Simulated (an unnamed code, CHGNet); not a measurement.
1T (CdI2-type) PtS2: properties by level of theory

Reference values: lattice constant a 3.542 Å (measured, temperature not stated, not corrected to a static lattice; as tabulated in Björkman (2014), arXiv:1406.2436); lattice parameter c 5.036 Å (measured, temperature not stated, zero-point anharmonic expansion removed (computed with revB86b-DF2); no thermal correction; as tabulated in Björkman (2014), arXiv:1406.2436).

```csv
level (code),lattice parameter a (Å),lattice parameter c (Å)
CHGNet-r²SCAN,3.546,5.559
PBE+SOC (unnamed code),3.575,6.478
PBEsol (unnamed code),3.572,4.765
PBE-D3(BJ) (unnamed code),3.584,4.657
r²SCAN+SOC (unnamed code),3.546,5.632
HSE06 (unnamed code),3.526,6.402
```

Differences from the reference values (errors of the level alone only where the reference is corrected to a static lattice):

| level | lattice constant a (%) | lattice parameter c (%) |
|---|---|---|
| CHGNet-r²SCAN | +0.11 | +10.4 |
| PBE+SOC | +0.93 | +29 |
| PBEsol | +0.85 | -5.38 |
| PBE-D3(BJ) | +1.19 | -7.53 |
| r²SCAN+SOC | +0.11 | +11.8 |
| HSE06 | -0.45 | +27 |

Nearest: lattice constant a, not ranked (reference at room or unstated temperature); lattice parameter c, not ranked (reference at room or unstated temperature). Values with a doubt, or to which a potential was fitted, aren't ranked.

Machine-learned potentials (CHGNet-r²SCAN) are trained on DFT data: a solid inside that data is no test of them.

Caveats: for a layered or molecular solid the relaxed cell lies over 5 % above the published volume, where the minimum can be shallow (CHGNet-r²SCAN, PBE+SOC, r²SCAN+SOC, HSE06); the cell comes from a level without a dispersion term, which matters for the spacing of layers, chains or molecules (PBE+SOC, PBEsol, r²SCAN+SOC, HSE06); the CHGNet-r²SCAN cell lies close to the r²SCAN+SOC one and shares its overlong c. The unnamed code's density-functional and Hartree–Fock values are scalar-relativistic unless marked +SOC, with PAW data made under PBE.

Differences are worked out from the printed values.

The unnamed code is a first-principles code.
